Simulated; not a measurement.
**Property card for CrSBr**

CrSBr:
```yaml
crystal:
  lattice:
    - [3.52650, 0.00000, 0.00000]
    - [0.00000, 4.74135, 0.00000]
    - [0.00000, 0.00000, 8.05591]
  atoms:
    - { symbol: Cr, position: [0.50000, 0.00000, 0.87435] }
    - { symbol: Cr, position: [0.00000, 0.50000, 0.12565] }
    - { symbol: S, position: [0.50000, 0.50000, 0.92571] }
    - { symbol: S, position: [0.00000, 0.00000, 0.07429] }
    - { symbol: Br, position: [0.00000, 0.00000, 0.65337] }
    - { symbol: Br, position: [0.50000, 0.50000, 0.34663] }
```
The run is spin-polarised; directions of the spins, atom by atom: ↑ ↑ 0 0 0 0.

Space group Pmmn (No. 59); conventional cell a = 3.526 Å, b = 4.741 Å, c = 8.056 Å, α = 90.00°, β = 90.00°, γ = 90.00°.

Method: plane-wave PAW r²SCAN+D4. Geometry: relaxed at this level of theory. Other levels are named where they apply.

### Cell and energy

```json
{
 "volume_per_atom": "22.45 Å³",
 "density": "4.04 g/cm³",
 "Formation energy from the elements (no fitted shifts)": "-106 kJ/mol of atoms"
}
```

### Electronic structure

```json
{
 "band_gap": "0.93 eV (smallest direct gap 0.94 eV)",
 "valence_band_maximum": "at Z (k = 0.000, 0.000, 0.500 in fractions of the reciprocal vectors)",
 "conduction_band_minimum": "on the Γ–X line, 95 % of the way from Γ (k = 0.474, 0.000, 0.000 in fractions of the reciprocal vectors) (2 equivalent valleys)",
 "hole_effective_mass": "0.50, 2.2, 2.2 mₑ (principal values)"
}
```

### Magnetism

```json
{
 "magnetic_order": "ferromagnetic",
 "net_moment": "1.00 μB per atom"
}
```

### Mechanics

```json
{
  "Bulk modulus (Birch–Murnaghan fit)": "18.9 GPa",
  "Pressure derivative B′": "12.8"
}
```

### Charges

```json
{
  "bader_charges": "Cr +1.43, S -0.91, Br -0.52 e"
}
```

Measured values beside these (the calculation is for a static lattice, so differences also hold thermal and zero-point effects unless the basis says static lattice):

| quantity | measured | r²SCAN+D4 | basis and source |
|---|---|---|---|
| gap (eV) | 1.50 | 0.93 (no spin–orbit coupling) | scanning tunnelling spectroscopy, bulk; below room temperature; 150 K; as given in Evan J. Telford, Avalon H. Dismukes, Kihong Lee et al., Advanced Materials (2020), arXiv:2005.06110 |

The workflow started from a Materials Project entry (that database holds measured and hypothetical structures alike); the Crystallography Open Database copy checked does not list it. Its standing as an ambient phase is unchecked. The cell was relaxed with r²SCAN+D4 under the symmetry of its start; whether a distortion lowers the energy is not shown. Magnetic state: ferromagnetic, chosen from 5 collinear starts compared on coarse meshes (ties went to the first, and starts can fall back to one state), not a proven ground state. Other orbital occupations within this spin state were not tried. No Hubbard U is applied. Point labels and valley counts follow the cell and symmetry of the run, lower than the named group. The references are the lowest solids computed at this level, not always the standard phases. Spin–orbit coupling is left out wherever it is not named.

Potentials: the later of the program's two PAW sets.
